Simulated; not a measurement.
# MgSiH₂ (singlet): one geometry, many settings at distance Si1–H3 = 1.396 Å

Aim: run MgSiH₂ (singlet) at one geometry under a spread of methods and options, and see what each costs and gives.

Method: the settings change from run to run; program: unnamed code, Gaussian basis.

38 further runs of the same task are left out: 16 for a known fault of the program, 18 that didn't finish, 4 set aside as unsound or not needed. Runs told in other sessions of the task aren't counted.

**1. The system**

The geometry derives from a PBE0/def2-TZVP stationary point (not a proven minimum). One bond is set to the value named and the two fragments are kept rigid.

4 atoms, charge 0, spin multiplicity 1.

Atoms are counted from 1 here; the program's logs count them from 0.

Bond lengths: Si1–Mg2 2.671 Å, Si1–H3 1.396 Å, Mg2–H4 1.719 Å. Angles: Mg2–Si1–H3 87.6°, Si1–Mg2–H4 177.9°.

**2. MRCISD+Q(4,5)/6-31G**

Contents of in.yaml:

```yaml
crystal:
  periodic: [false, false, false]
  atoms:
    - {symbol: Si, position_ang: [0.000000, -0.073235, 1.273670]}
    - {symbol: Mg, position_ang: [0.000000, 0.028542, -1.395282]}
    - {symbol: H, position_ang: [0.000000, 1.322758, 1.269212]}
    - {symbol: H, position_ang: [0.000000, 0.029624, -3.113897]}
basis:
  gaussian: {orbitals: 6-31G}
correlation: {method: fic_mrcisd_q, electrons: all, active_space: {window: {electrons: 4, orbitals: 5}, states: [{multiplicity: 1, weights: [1, 1, 1]}], root: 1}}
```

Run with:

```console
$ dft run in.yaml --threads 1 --pin off --events-out ev --progress --plain --max-ram 2393MiB
```

What it wrote (excerpt; [...] marks lines left out):

```text
Functional definition: HF
  name "HF"
  cite "Fock, Z. Phys. 61, 126 (1930) doi:10.1007/BF01340294"
  parent pbe
[...]
609 factors; integrals over basis functions are off by at most 1.5e-7 eV
[...]
mean field -13321.30436113 eV, -489.5489057673 hartree, gradient 3.0e-6 eV, S^2 0.000000; 4 other end points of the search recorded, 0 dependent functions left out; unrestricted orbitals would lower it
reference -13321.30436113 eV, -489.5489057673 hartree; 14, 14 occupied and 16, 16 virtual orbitals, 609 factors
state -13321.91381359 eV, -489.5713027320 hartree
state -13320.86884704 eV, -489.5329009195 hartree
state -13319.34820440 eV, -489.4770183331 hartree
contracted CI cycle   1: correlation 0.00000000 eV, 0.0000000000 hartree, residual 9.83e0 eV
contracted CI cycle   2: correlation -1.62723236 eV, -0.0597996863 hartree, residual 2.51e0 eV
contracted CI cycle   3: correlation -1.73644726 eV, -0.0638132597 hartree, residual 7.54e-1 eV
contracted CI cycle   4: correlation -1.74893158 eV, -0.0642720502 hartree, residual 2.14e-1 eV
contracted CI cycle   5: correlation -1.75020169 eV, -0.0643187256 hartree, residual 8.23e-2 eV
contracted CI cycle   6: correlation -1.75038239 eV, -0.0643253665 hartree, residual 3.35e-2 eV
contracted CI cycle   7: correlation -1.75041186 eV, -0.0643264492 hartree, residual 1.39e-2 eV
contracted CI cycle   8: correlation -1.75041662 eV, -0.0643266244 hartree, residual 5.14e-3 eV
[...]
contracted CI cycle   6: correlation -1.83474014 eV, -0.0674254564 hartree, residual 5.95e-2 eV
contracted CI cycle   7: correlation -1.83484738 eV, -0.0674293974 hartree, residual 2.44e-2 eV
contracted CI cycle   8: correlation -1.83486444 eV, -0.0674300246 hartree, residual 9.48e-3 eV
contracted CI cycle   9: correlation -1.83486685 eV, -0.0674301132 hartree, residual 3.41e-3 eV
contracted CI cycle  10: correlation -1.83486715 eV, -0.0674301242 hartree, residual 1.29e-3 eV
state -13320.86884704 eV, -489.5329009195 hartree; corrected -13322.82866741 eV, -489.6049229896 hartree
contracted CI cycle   1: correlation 0.00000000 eV, 0.0000000000 hartree, residual 9.88e0 eV
contracted CI cycle   2: correlation -1.68856990 eV, -0.0620537991 hartree, residual 2.71e0 eV
contracted CI cycle   3: correlation -1.82985733 eV, -0.0672460167 hartree, residual 9.14e-1 eV
contracted CI cycle   4: correlation -1.85113952 eV, -0.0680281228 hartree, residual 3.10e-1 eV
contracted CI cycle   5: correlation -1.85425251 eV, -0.0681425230 hartree, residual 1.46e-1 eV
contracted CI cycle   6: correlation -1.85486833 eV, -0.0681651537 hartree, residual 6.13e-2 eV
contracted CI cycle   7: correlation -1.85498262 eV, -0.0681693541 hartree, residual 2.64e-2 eV
contracted CI cycle   8: correlation -1.85500561 eV, -0.0681701988 hartree, residual 1.29e-2 eV
contracted CI cycle   9: correlation -1.85501073 eV, -0.0681703869 hartree, residual 5.86e-3 eV
contracted CI cycle  10: correlation -1.85501165 eV, -0.0681704207 hartree, residual 2.50e-3 eV
state -13319.34820440 eV, -489.4770183331 hartree; corrected -13321.34015111 eV, -489.5502210245 hartree
Total energy: -13322.82866741 eV, -489.6049229896 hartree
```

Wall time 3.1 s (1 thread of Arm Neoverse V1, shared host).

From the report: 52 determinants; active occupations (of the averaged states) 1.95, 1.01, 1.00, 0.03, 0.02.

**3. CISD/6-31G**

Contents of in.yaml:

```yaml
crystal:
  periodic: [false, false, false]
  atoms:
    - {symbol: Si, position_ang: [0.000000, -0.073235, 1.273670]}
    - {symbol: Mg, position_ang: [0.000000, 0.028542, -1.395282]}
    - {symbol: H, position_ang: [0.000000, 1.322758, 1.269212]}
    - {symbol: H, position_ang: [0.000000, 0.029624, -3.113897]}
basis:
  gaussian: {orbitals: 6-31G, point_charges: [{charge: 1.00, position_ang: [3.770, 0.146, -0.771]}]}
correlation: {active_space: {ras: {orbitals: [8, 0, 16], electrons: 16, max_holes: 2, max_particles: 2}, fixed_orbitals: true}}
accuracy: high
```

Same command.

What it wrote:

```text
Functional definition: HF
  name "HF"
  cite "Fock, Z. Phys. 61, 126 (1930) doi:10.1007/BF01340294"
  parent pbe
  exchange = exact_x
  correlation = 0
648 factors; integrals over basis functions are off by at most 3.4e-9 eV
mean field evaluation 1: about -13320.3551 eV, gradient 8.2e0 eV
mean field evaluation 2: about -13320.3898 eV, gradient 8.3e0 eV
mean field evaluation 4: about -13321.0026 eV, gradient 6.2e-1 eV
mean field evaluation 8: about -13321.0079 eV, gradient 1.0e-3 eV
mean field evaluation 16: about -13321.0053 eV, gradient 3.0e-1 eV
mean field -13321.00790002 eV, -489.5380110221 hartree, gradient 2.6e-8 eV, S^2 0.000000; 1 other end points of the search recorded, 0 dependent functions left out
reference -13321.00790002 eV, -489.5380110221 hartree; 14, 14 occupied and 16, 16 virtual orbitals, 648 factors
state -13323.26113687 eV, -489.6208159491 hartree
Total energy: -13323.26113687 eV, -489.6208159491 hartree
```

It took 0.97 s on 1 thread of Arm Neoverse V1, shared host.

From the report: 23,361 determinants.

**4. CCSD(T)/6-31G***

Contents of in.yaml:

```yaml
crystal:
  periodic: [false, false, false]
  atoms:
    - {symbol: Si, position_ang: [0.000000, -0.073235, 1.273670]}
    - {symbol: Mg, position_ang: [0.000000, 0.028542, -1.395282]}
    - {symbol: H, position_ang: [0.000000, 1.322758, 1.269212]}
    - {symbol: H, position_ang: [0.000000, 0.029624, -3.113897]}
basis:
  gaussian: {orbitals: "6-31G*"}
magnetization: {spin_polarized: false}
hamiltonian: {xc: {name: PBE0}}
correlation: {method: ccsd_t, electrons: valence}
```

The command is unchanged.

What it wrote (excerpt; [...] marks lines left out):

```text
Functional definition: PBE0
  name "PBE0"
  cite "Adamo & Barone, J. Chem. Phys. 110, 6158 (1999) doi:10.1063/1.478522"
  cite "Perdew, Burke & Ernzerhof, Phys. Rev. Lett. 77, 3865 (1996) doi:10.1103/PhysRevLett.77.3865"
  parent pbe
[...]
366 factors; integrals over basis functions are off by at most 8.2e-4 eV
[...]
mean field -13344.49118992 eV, -490.4010060086 hartree, gradient 7.4e-6 eV, S^2 0.000000; 0 other end points of the search recorded, 0 dependent functions left out; unrestricted orbitals would lower it
[...]
6 core orbitals not correlated: weight in the atoms' cores, before any rotation towards them, 1.000 or more for the frozen orbitals, at most 0.000 for the correlated occupied ones
reference -13321.83992109 eV, -489.5685872326 hartree; 8, 8 occupied and 28, 28 virtual orbitals, 366 factors
second order -2.89877704 eV of doubles, -0.13705691 eV of singles
cycle   1  -3.50773427 eV  change   -4.7e-1 eV  update   6.8e-2
[...]
cycle  11  -3.76391070 eV  change   -6.7e-6 eV  update   1.4e-5
perturbative correction -0.10435726 eV, -0.0038350586 hartree
Total energy: -13325.70818905 eV, -489.7107434582 hartree
```

Wall time 1.4 s (1 thread of Arm Neoverse V1, shared host).

From the report: correlation -3.8683 eV; T1 0.008; largest double amplitude 0.09. The orbitals are Kohn-Sham ones, so correlation energy and T1 don't compare with those on Hartree-Fock orbitals.

**5. MRCISD+Q(6,5)/6-31G**

in.yaml: that of step 4 with these lines changed.

```diff
@@ -8,5 +8,3 @@
 basis:
-  gaussian: {orbitals: "6-31G*"}
-magnetization: {spin_polarized: false}
-hamiltonian: {xc: {name: PBE0}}
-correlation: {method: ccsd_t, electrons: valence}
+  gaussian: {orbitals: 6-31G, fitting: {mean_field: def2-universal-jkfit}}
+correlation: {method: fic_mrcisd_q, electrons: all, active_space: {window: {electrons: 6, orbitals: 5}}}
```

The command is unchanged.

What it wrote:

```text
Functional definition: HF
  name "HF"
  cite "Fock, Z. Phys. 61, 126 (1930) doi:10.1007/BF01340294"
  parent pbe
  exchange = exact_x
  correlation = 0
276 factors; integrals over basis functions are off by at most 1.2e-1 eV
mean field evaluation 1: about -13320.7133 eV, gradient 8.0e0 eV
mean field evaluation 2: about -13321.2412 eV, gradient 2.4e0 eV
mean field evaluation 4: about -13321.3041 eV, gradient 1.6e-1 eV
mean field evaluation 8: about -13304.8916 eV, gradient 1.3e1 eV
mean field evaluation 16: about -13319.9797 eV, gradient 2.9e0 eV
mean field -13321.30455664 eV, -489.5489129520 hartree, gradient 9.7e-7 eV, S^2 0.000000; 4 other end points of the search recorded, 0 dependent functions left out; unrestricted orbitals would lower it
reference -13321.30455664 eV, -489.5489129520 hartree; 14, 14 occupied and 16, 16 virtual orbitals, 276 factors
state -13322.13749720 eV, -489.5795229531 hartree
contracted CI cycle   1: correlation 0.00000000 eV, 0.0000000000 hartree, residual 8.69e0 eV
contracted CI cycle   2: correlation -1.32973201 eV, -0.0488667501 hartree, residual 2.95e0 eV
contracted CI cycle   3: correlation -1.47215447 eV, -0.0541006790 hartree, residual 1.06e0 eV
contracted CI cycle   4: correlation -1.50294933 eV, -0.0552323693 hartree, residual 5.81e-1 eV
contracted CI cycle   5: correlation -1.51155384 eV, -0.0555485790 hartree, residual 3.53e-1 eV
contracted CI cycle   6: correlation -1.51487878 eV, -0.0556707682 hartree, residual 1.88e-1 eV
contracted CI cycle   7: correlation -1.51583674 eV, -0.0557059727 hartree, residual 1.23e-1 eV
contracted CI cycle   8: correlation -1.51623024 eV, -0.0557204337 hartree, residual 7.62e-2 eV
contracted CI cycle   9: correlation -1.51636937 eV, -0.0557255467 hartree, residual 4.74e-2 eV
contracted CI cycle  10: correlation -1.51641928 eV, -0.0557273807 hartree, residual 2.44e-2 eV
contracted CI cycle  11: correlation -1.51643254 eV, -0.0557278681 hartree, residual 1.20e-2 eV
contracted CI cycle  12: correlation -1.51643578 eV, -0.0557279871 hartree, residual 5.68e-3 eV
contracted CI cycle  13: correlation -1.51643662 eV, -0.0557280179 hartree, residual 3.02e-3 eV
contracted CI cycle  14: correlation -1.51643684 eV, -0.0557280260 hartree, residual 1.65e-3 eV
state -13322.13749720 eV, -489.5795229531 hartree; corrected -13323.75512223 eV, -489.6389695764 hartree
state -13322.07113992 eV, -489.5770843679 hartree
contracted CI cycle   1: correlation 0.00000000 eV, 0.0000000000 hartree, residual 9.33e0 eV
contracted CI cycle   2: correlation -1.45965375 eV, -0.0536412859 hartree, residual 2.79e0 eV
contracted CI cycle   3: correlation -1.56907824 eV, -0.0576625618 hartree, residual 8.76e-1 eV
contracted CI cycle   4: correlation -1.58364146 eV, -0.0581977502 hartree, residual 3.14e-1 eV
contracted CI cycle   5: correlation -1.58574074 eV, -0.0582748974 hartree, residual 1.99e-1 eV
contracted CI cycle   6: correlation -1.58642192 eV, -0.0582999302 hartree, residual 8.35e-2 eV
contracted CI cycle   7: correlation -1.58654253 eV, -0.0583043626 hartree, residual 3.37e-2 eV
contracted CI cycle   8: correlation -1.58657032 eV, -0.0583053837 hartree, residual 1.52e-2 eV
contracted CI cycle   9: correlation -1.58657509 eV, -0.0583055590 hartree, residual 7.39e-3 eV
contracted CI cycle  10: correlation -1.58657638 eV, -0.0583056065 hartree, residual 4.15e-3 eV
contracted CI cycle  11: correlation -1.58657674 eV, -0.0583056196 hartree, residual 2.00e-3 eV
state -13322.07113992 eV, -489.5770843679 hartree; corrected -13323.74215543 eV, -489.6384930553 hartree
state -13322.13749720 eV, -489.5795229531 hartree; corrected -13323.75512223 eV, -489.6389695764 hartree
state -13321.94151407 eV, -489.5723207059 hartree
contracted CI cycle   1: correlation 0.00000000 eV, 0.0000000000 hartree, residual 9.78e0 eV
contracted CI cycle   2: correlation -1.59229812 eV, -0.0585158765 hartree, residual 2.87e0 eV
contracted CI cycle   3: correlation -1.70728697 eV, -0.0627416390 hartree, residual 8.27e-1 eV
contracted CI cycle   4: correlation -1.71928413 eV, -0.0631825264 hartree, residual 2.50e-1 eV
contracted CI cycle   5: correlation -1.72071303 eV, -0.0632350375 hartree, residual 8.76e-2 eV
contracted CI cycle   6: correlation -1.72088759 eV, -0.0632414523 hartree, residual 3.46e-2 eV
contracted CI cycle   7: correlation -1.72091861 eV, -0.0632425923 hartree, residual 1.50e-2 eV
contracted CI cycle   8: correlation -1.72092348 eV, -0.0632427714 hartree, residual 5.11e-3 eV
contracted CI cycle   9: correlation -1.72092399 eV, -0.0632427901 hartree, residual 1.71e-3 eV
state -13321.94151407 eV, -489.5723207059 hartree; corrected -13323.75834232 eV, -489.6390879124 hartree
state -13321.94151407 eV, -489.5723207059 hartree; corrected -13323.75834232 eV, -489.6390879124 hartree
WARN: the results are in doubt because another end's mean lies 0.196 eV lower, and its corrected mean 0.003 eV higher
Total energy: -13323.75834232 eV, -489.6390879124 hartree
In doubt: another end's mean lies 0.196 eV lower, and its corrected mean 0.003 eV higher
```

Run time: 3.4 s. Hardware: 1 thread of Arm Neoverse V1, shared host.

From the report: 52 determinants; active occupations 2.00, 1.97, 1.94, 0.05, 0.04. Mind the lines of doubt at the end of the log.

**6. NEVPT2(8,7)/6-31G**

in.yaml: that of step 5 with these lines changed.

```diff
@@ -8,3 +8,3 @@
 basis:
-  gaussian: {orbitals: 6-31G, fitting: {mean_field: def2-universal-jkfit}}
-correlation: {method: fic_mrcisd_q, electrons: all, active_space: {window: {electrons: 6, orbitals: 5}}}
+  gaussian: {orbitals: 6-31G}
+correlation: {method: sc_nevpt2, electrons: all, active_space: {window: {electrons: 8, orbitals: 7}, states: [{multiplicity: 1, weights: [1, 0.5, 1, 1]}, {multiplicity: 3, weights: [1]}]}}
```

The command is unchanged.

What it wrote (excerpt; [...] marks lines left out):

```text
Functional definition: HF
  name "HF"
  cite "Fock, Z. Phys. 61, 126 (1930) doi:10.1007/BF01340294"
  parent pbe
[...]
609 factors; integrals over basis functions are off by at most 1.5e-7 eV
[...]
mean field -13321.30436113 eV, -489.5489057673 hartree, gradient 3.0e-6 eV, S^2 0.000000; 4 other end points of the search recorded, 0 dependent functions left out; unrestricted orbitals would lower it
reference -13321.30436113 eV, -489.5489057673 hartree; 14, 14 occupied and 16, 16 virtual orbitals, 609 factors
state -13322.36916367 eV, -489.5880365388 hartree
state -13321.31253195 eV, -489.5492060391 hartree
state -13319.83559790 eV, -489.4949297140 hartree
state -13318.86423306 eV, -489.4592327147 hartree
state -13322.36916367 eV, -489.5880365388 hartree; corrected -13323.27748488 eV, -489.6214167276 hartree
[...]
state -13320.91223699 eV, -489.5344954707 hartree; corrected -13322.15174028 eV, -489.5800463765 hartree
state -13319.44872941 eV, -489.4807125593 hartree; corrected -13320.67880294 eV, -489.5259169277 hartree
state -13318.30626801 eV, -489.4387278771 hartree; corrected -13319.75925908 eV, -489.4921243141 hartree
state -13321.96898779 eV, -489.5733303464 hartree
state -13321.96898779 eV, -489.5733303464 hartree; corrected -13323.15098361 eV, -489.6167678915 hartree
state -13322.36916367 eV, -489.5880365388 hartree; corrected -13323.27748488 eV, -489.6214167276 hartree
state -13321.31253195 eV, -489.5492060391 hartree; corrected -13322.32357314 eV, -489.5863611176 hartree
state -13319.83559790 eV, -489.4949297140 hartree; corrected -13320.75377058 eV, -489.5286719375 hartree
state -13318.86423306 eV, -489.4592327147 hartree; corrected -13319.88189106 eV, -489.4966309561 hartree
state -13322.46646856 eV, -489.5916124274 hartree; corrected -13323.37493648 eV, -489.6249980076 hartree
Total energy: -13321.87774879 eV, -489.5699773750 hartree
```

Wall time 7.5 s (1 thread of Arm Neoverse V1, shared host).

From the report: 625 determinants; active occupations (of the averaged states) 1.98, 1.96, 1.75, 1.24, 1.01, 0.04, 0.03.

**7. MRCISD+Q(relaxed)(4,3)/STO-3G**

Contents of in.yaml:

```yaml
crystal:
  periodic: [false, false, false]
  atoms:
    - {symbol: Si, position_ang: [0.000000, -0.073235, 1.273670]}
    - {symbol: Mg, position_ang: [0.000000, 0.028542, -1.395282]}
    - {symbol: H, position_ang: [0.000000, 1.322758, 1.269212]}
    - {symbol: H, position_ang: [0.000000, 0.029624, -3.113897]}
basis:
  gaussian: {orbitals: STO-3G, point_charges: [{charge: 0.50, position_ang: [3.247, -0.194, -0.177]}]}
hamiltonian: {pseudopotentials: {relativity: scalar}}
correlation: {method: fic_mrcisd_q_relaxed, electrons: valence, active_space: {window: {electrons: 4, orbitals: 3}}}
accuracy: high
```

The command is unchanged.

What it wrote:

```text
Functional definition: HF
  name "HF"
  cite "Fock, Z. Phys. 61, 126 (1930) doi:10.1007/BF01340294"
  parent pbe
  exchange = exact_x
  correlation = 0
332 factors; integrals over basis functions are off by at most 1.1e-8 eV
mean field evaluation 1: about -13179.5606 eV, gradient 1.5e1 eV
mean field evaluation 2: about -13179.5901 eV, gradient 1.5e1 eV
mean field evaluation 4: about -13181.2909 eV, gradient 8.8e-1 eV
mean field evaluation 8: about -13181.2955 eV, gradient 4.0e-4 eV
mean field -13181.29548608 eV, -484.4036745106 hartree, gradient 1.8e-8 eV, S^2 0.000000; 0 other end points of the search recorded, 0 dependent functions left out; unrestricted orbitals would lower it
reference -13181.29548608 eV, -484.4036745106 hartree; 14, 14 occupied and 6, 6 virtual orbitals, 332 factors
state -13181.82929762 eV, -484.4232917226 hartree
contracted CI cycle   1: correlation 0.00000000 eV, 0.0000000000 hartree, residual 1.07e1 eV
contracted CI cycle   2: correlation -1.70774027 eV, -0.0627582974 hartree, residual 3.20e0 eV
contracted CI cycle   3: correlation -1.86662680 eV, -0.0685972697 hartree, residual 8.77e-1 eV
contracted CI cycle   4: correlation -1.88734381 eV, -0.0693586056 hartree, residual 3.35e-1 eV
contracted CI cycle   5: correlation -1.89076760 eV, -0.0694844275 hartree, residual 1.69e-1 eV
contracted CI cycle   6: correlation -1.89171464 eV, -0.0695192308 hartree, residual 7.76e-2 eV
contracted CI cycle   7: correlation -1.89195111 eV, -0.0695279209 hartree, residual 5.01e-2 eV
contracted CI cycle   8: correlation -1.89203076 eV, -0.0695308478 hartree, residual 2.26e-2 eV
contracted CI cycle   9: correlation -1.89204505 eV, -0.0695313732 hartree, residual 8.40e-3 eV
contracted CI cycle  10: correlation -1.89204692 eV, -0.0695314420 hartree, residual 3.35e-3 eV
contracted CI cycle  11: correlation -1.89204725 eV, -0.0695314539 hartree, residual 1.38e-3 eV
contracted CI cycle  12: correlation -1.89204730 eV, -0.0695314559 hartree, residual 6.09e-4 eV
contracted CI cycle  13: correlation -1.89204731 eV, -0.0695314562 hartree, residual 2.34e-4 eV
contracted CI cycle  14: correlation -1.89204731 eV, -0.0695314563 hartree, residual 1.00e-4 eV
contracted CI cycle  15: correlation -1.89204731 eV, -0.0695314563 hartree, residual 4.03e-5 eV
contracted CI cycle  16: correlation -1.89204731 eV, -0.0695314563 hartree, residual 2.18e-5 eV
state -13181.82929762 eV, -484.4232917226 hartree; corrected -13183.82994999 eV, -484.4968143413 hartree
state -13181.67807209 eV, -484.4177342869 hartree
contracted CI cycle   1: correlation -0.00000000 eV, -0.0000000000 hartree, residual 1.10e1 eV
contracted CI cycle   2: correlation -1.83718238 eV, -0.0675152071 hartree, residual 3.20e0 eV
contracted CI cycle   3: correlation -2.00408228 eV, -0.0736486652 hartree, residual 8.85e-1 eV
contracted CI cycle   4: correlation -2.02568600 eV, -0.0744425874 hartree, residual 2.81e-1 eV
contracted CI cycle   5: correlation -2.02824082 eV, -0.0745364752 hartree, residual 1.26e-1 eV
contracted CI cycle   6: correlation -2.02871336 eV, -0.0745538409 hartree, residual 4.99e-2 eV
contracted CI cycle   7: correlation -2.02878494 eV, -0.0745564713 hartree, residual 1.85e-2 eV
contracted CI cycle   8: correlation -2.02879320 eV, -0.0745567749 hartree, residual 7.60e-3 eV
contracted CI cycle   9: correlation -2.02879505 eV, -0.0745568428 hartree, residual 3.23e-3 eV
contracted CI cycle  10: correlation -2.02879530 eV, -0.0745568519 hartree, residual 1.23e-3 eV
contracted CI cycle  11: correlation -2.02879534 eV, -0.0745568534 hartree, residual 5.05e-4 eV
contracted CI cycle  12: correlation -2.02879534 eV, -0.0745568537 hartree, residual 2.34e-4 eV
contracted CI cycle  13: correlation -2.02879534 eV, -0.0745568537 hartree, residual 9.80e-5 eV
contracted CI cycle  14: correlation -2.02879534 eV, -0.0745568537 hartree, residual 4.36e-5 eV
contracted CI cycle  15: correlation -2.02879534 eV, -0.0745568537 hartree, residual 1.98e-5 eV
contracted CI cycle  16: correlation -2.02879534 eV, -0.0745568537 hartree, residual 1.08e-5 eV
contracted CI cycle  17: correlation -2.02879534 eV, -0.0745568537 hartree, residual 4.95e-6 eV
state -13181.67807209 eV, -484.4177342869 hartree; corrected -13183.83467662 eV, -484.4969880415 hartree
state -13181.67807209 eV, -484.4177342869 hartree; corrected -13183.83467662 eV, -484.4969880415 hartree
the orbitals are reached from a further start. From the first start the search ends at -13181.82919610 eV, -484.4232879920 hartree
WARN: the results are in doubt because another end's mean lies 0.151 eV lower, and its corrected mean 0.005 eV higher
Total energy: -13183.83467662 eV, -484.4969880415 hartree
Relativity: scalar
In doubt: another end's mean lies 0.151 eV lower, and its corrected mean 0.005 eV higher
```

It took 0.75 s on 1 thread of Arm Neoverse V1, shared host.

From the report: 9 determinants; active occupations 2.00, 1.95, 0.05. The program marks this result as in doubt; its last lines say why.

(Part 1 of 2 ends here.)
